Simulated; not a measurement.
With LDA (plane waves, PAW), BaTiO3 in the cubic perovskite structure (Pm-3m) relaxes to a = 3.935 Å. Ba has 12 nearest neighbours from 2.78 Å (cuboctahedral); Ti has 6 nearest neighbours from 1.97 Å (octahedral). Its formation energy from the elements is -3.33 eV/atom, with no fitted shifts.

It is gapped at this level: 1.83 eV (indirect). The valence maximum lies at R and the conduction minimum at Γ.

The bulk modulus is 195 GPa. The relaxed-ion elastic constants in GPa are C11 = 349, C12 = 119, C44 = 132. The elastic constants imply a Debye temperature near 636 K. Perturbation theory gives ε∞ = 6.72. Born charges are Ba +2.78, Ti +7.35, O -3.38 e. The phonon dispersion is unstable, down to 160i cm⁻¹. Without the LO–TO term the highest mode at Γ lies at 480 cm^-1.

Measured, for comparison: gap (eV) 3.20 [temperature not stated; as given in Yu-ichiro Matsushita, Kazuma Nakamura, Atsushi Oshiyama, Physical Review B (2011), arXiv:1104.2769] against 1.83 (no spin–orbit coupling); a (Å) 4.001 [high temperature; as given in Yubo Zhang, Jianwei Sun, John P. Perdew et al., Physical review. B. (2017), arXiv:1702.04817] against 3.935; B₀ (GPa) 162 [temperature not stated; as given in Yu-ichiro Matsushita, Kazuma Nakamura, Atsushi Oshiyama, Physical Review B (2011), arXiv:1104.2769] against 195. The calculation is for a static lattice.

This is a known high-temperature phase of the composition, computed here at zero pressure and temperature. The cell was relaxed with LDA under the symmetry of its start. The run is not spin-polarised. The references are the lowest solids computed at this level, not always the standard phases (solids in place of the gases). Scalar-relativistic: spin–orbit coupling is off unless named, which matters more the heavier the elements.

Potentials: the later of the program's two PAW sets.
